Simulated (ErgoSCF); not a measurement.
**CH4 (methane): BLYP/6-311G**

What is the vertical singlet–triplet gap of CH4 (methane) at BLYP/6-311G? 

Program for the calculation: ErgoSCF 3.8.

11 further runs of the same task are left out: 6 that didn't finish, 5 set aside as unsound or not needed.

**Experimental background.**

For the antisymmetric C–H stretch $\nu_3$ of CH$_4$, operando infrared (DRIFTS) spectra give $3016\ \mathrm{cm^{-1}}$ at 503 K for product gas over a Ni–Ga/SiO$_2$ catalyst [1]. The methane band followed over Pd/CeO$_2$ at 473 K in an electric field is at $3016.6\ \mathrm{cm^{-1}}$ [2]. Raman spectra of a natural gas mixture enclosed in fluorite, at room temperature, put $\nu_3$ at $3013\ \mathrm{cm^{-1}}$, as a weak, broad peak [3]; that breadth may account for the difference. The same spectra show the symmetric stretch $\nu_1$ at $2911\ \mathrm{cm^{-1}}$ and the overtone $2\nu_2$ at $3064\ \mathrm{cm^{-1}}$ [3]. This $\nu_1$ is a few wavenumbers below the usual value for dilute methane.

Anharmonicity decides the comparison for the stretches: it lowers them by roughly 4 % from their harmonic values, far more than the spread in $\nu_3$.

The bend $\nu_2$ appears near $1535\ \mathrm{cm^{-1}}$ in coherent Raman spectra at room temperature and atmospheric pressure. This is the centre of an unresolved Q branch, which moves by about $5\ \mathrm{cm^{-1}}$ either way with probe delay [6], so it tests a calculated bend only to within several wavenumbers.

The rotational constants come from high-resolution infrared spectra of deuterated species and need the matching isotopic masses. In the ground vibrational state, $B_0$ is $3.880\ \mathrm{cm^{-1}}$ for CH$_3$D and $3.278 \pm 0.001\ \mathrm{cm^{-1}}$ for CD$_3$H [4]. For CH$_2$D$_2$, $A_0$, $B_0$ and $C_0$ are 4.303, 3.504 and $3.049\ \mathrm{cm^{-1}}$ [5]. The upper state of its C-type band, tentatively assigned as $\nu_3+\nu_6$, has $A$, $B$ and $C$ of 4.255, 3.590 and $3.151\ \mathrm{cm^{-1}}$ [5]; these do not describe the ground-state structure.

At the carbon K-edge, X-ray absorption of neutral CH$_4$ is strongest at 288.0 eV, assigned to C1s→3p. A weak feature at 287.0 eV is assigned to C1s→3s, made visible by vibronic coupling, and C1s→3d absorption begins at 288.7 eV, where the higher $n$p structure ends [7]. A dipole calculation at the fixed tetrahedral geometry gives the 3s line no intensity, so only its energy can be compared, and the measured peak includes vibrational excitation on top of the electronic transition.

Sources

[1] "Structure and Role of a Ga-Promoter in Ni-Based Catalysts for the Selective Hydrogenation of CO2 to Methanol" (2024, doi:10.1021/jacsau.3c00677)
[2] "Surface Protonics Promotes Catalysis" (2016, doi:10.1038/srep38007)
[3] "Phase transitions in natural C-O-H-N-S fluid inclusions - implications for gas mixtures and the behavior of solid H2S at low temperatures" (2021, doi:10.1038/s41467-021-27269-6)
[4] "Some Vibrational-Rotational Bands of Deuterated Methanes" (1959, doi:10.6028/jres.063A.007)
[5] "Analysis of Two Infrared Bands of CH2D2" (1963, doi:10.6028/jres.067A.004)
[6] "The ro-vibrational $\nu_2$ mode spectrum of methane investigated by ultrabroadband coherent Raman spectroscopy" (2023, arXiv:2307.12740)
[7] "Few-femtosecond electronic and structural rearrangements of CH$_4^+$ driven by the Jahn-Teller effect" (2023, arXiv:2311.14013)

This is context; the session makes no direct comparison.

## Step 1: The structure to begin with

CH4 has 5 atoms, charge 0, and is taken as a singlet. SMILES: `C`. The coordinates come from a PBE0-D4/def2-TZVP relaxation.

Bond lengths: C1–H2 1.090 Å, C1–H3 1.090 Å, C1–H4 1.090 Å, C1–H5 1.090 Å. Angles: H2–C1–H3 109.5°, H2–C1–H4 109.5°, H2–C1–H5 109.5°, H3–C1–H4 109.5°, H3–C1–H5 109.5°, H4–C1–H5 109.5°.

## Step 2: The energy at BLYP/6-311G

input.xyz reads:

```xyz
5
CH4
C      0.000000     0.000000     0.000000
H      0.159000    -0.243200     1.050200
H     -1.006700     0.395200    -0.132900
H      0.119700    -0.899500    -0.603300
H      0.728100     0.747400    -0.313900
```

Command:

```bash
$ ergo -m input.xyz -e 'set_nthreads("env")' -e 'scf.max_number_of_iterations = 150' -e 'scf.output_mulliken_pop = 1' -e 'tmpdir = "."' -e 'basis = "6-311G"' -e 'run "BLYP"'
```

Log:

```text
[...]
INDF Weighted mixed functional:
[...]
INSC Energy   1 =        -22.89004640743
[...]
INDE PURIFICATION CONVERGED after 28 iterations
[...]
INDE PURIFICATION CONVERGED after 33 iterations
[...]
INDE PURIFICATION CONVERGED after 31 iterations
[...]
INDE PURIFICATION CONVERGED after 31 iterations
[...]
INDE E(LUMO) - E(HOMO) <=          0.42417313181 =         11.54233898004 eV
[...]
INSC Energy  10 =        -40.48446011067  ( diff     -0.000000000058677 )
[...]
RESC CONVERGED after  10 iterations.
RESC FINAL ENERGY:        -40.48446011067
[...]
INSC SCF: dipole_moment_x [atomic units] =       0.00001562
INSC SCF: dipole_moment_y [atomic units] =       0.00000638
INSC SCF: dipole_moment_z [atomic units] =       0.00001112
[...]
```

Run time: 1 s. Hardware: 1 thread of Arm Neoverse V1, shared host; peak memory 0.26 GiB.

## Step 3: The triplet, same level

input.xyz is that of step 2.

Command:

```bash
$ ergo -m input.xyz -e 'set_nthreads("env")' -e 'tmpdir = "."' -e 'scf.max_number_of_iterations = 150' -e 'spin_polarization = 2' -e 'scf.output_mulliken_pop = 1' -e 'charge = 0' -e 'basis = "6-311G"' -e 'run "BLYP"'
```

Log:

```text
[...]
INDF Weighted mixed functional:
[...]
INSC Energy   1 =        -22.91917486906
[...]
INDE PURIFICATION CONVERGED after 55 iterations
[...]
INDE PURIFICATION CONVERGED after 97 iterations
[...]
INDE PURIFICATION CONVERGED after 47 iterations
[...]
INDE E(LUMO) - E(HOMO) <=          0.01221965676 =          0.33251380135 eV
[...]
INSC Energy  19 =        -40.09475661889  ( diff     -0.000000000057156 )
[...]
RESC CONVERGED after  19 iterations.
RESC FINAL ENERGY:        -40.09475661889
RESC FINAL <S2> =          2.00151664849
[...]
INSC SCF: dipole_moment_x [atomic units] =      -0.04676435
INSC SCF: dipole_moment_y [atomic units] =       0.35245950
INSC SCF: dipole_moment_z [atomic units] =       0.23638253
[...]
```

It took 2.2 s on 1 thread of Arm Neoverse V1, shared host; peak memory 0.26 GiB.

## Step 4: Outcome

At BLYP/6-311G:

```
                                        quantity         value
                           singlet: total energy  -40.48446 Eh
                          singlet: dipole moment        0.00 D
                           triplet: total energy  -40.09476 Eh
                          triplet: dipole moment        1.09 D
                                   triplet: ⟨S²⟩         2.002
vertical energy of the triplet above the singlet     10.604 eV
```

**Reading.** At this shape the triplet lies 10.60 eV (1023 kJ/mol) above the singlet.
